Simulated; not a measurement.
According to LDA (plane waves, PAW), Li$_{2}$O in the anti-fluorite structure (Fm-3m) relaxes to a = 4.494 Å. O has 8 nearest neighbours from 1.95 Å (cubic); Li has 4 nearest neighbours from 1.95 Å (tetrahedral). Against the elements it lies at -2.00 eV/atom, with no fitted shifts.

The Kohn–Sham gap is 4.96 eV (indirect). The valence maximum lies at Γ and the conduction minimum at X (3 equivalent valleys). Electrons at the band edge weigh 0.42, 0.42, 0.78 mₑ (principal values).

An equation-of-state fit gives a bulk modulus of 93.9 GPa.

Measured, for comparison: gap (eV) 8.00 [temperature not stated; as given in arXiv:1807.05623] against 4.96; a (Å) 4.573 [0 K or low temperature; as given in Alok Shukla, Michael Dolg, Peter Fulde et al., The Journal of Chemical Physics (1998), arXiv:cond-mat/9803380] against 4.494; B₀ (GPa) 89.0 [0 K or low temperature; as given in Alok Shukla, Michael Dolg, Peter Fulde et al., The Journal of Chemical Physics (1998), arXiv:cond-mat/9803380] against 93.9. The calculation is for a static lattice.

The cell was relaxed with LDA under the symmetry of its start. The references are the lowest solids computed at this level, not always the standard phases (solids in place of the gases).

Potentials: the later of the program's two PAW sets.
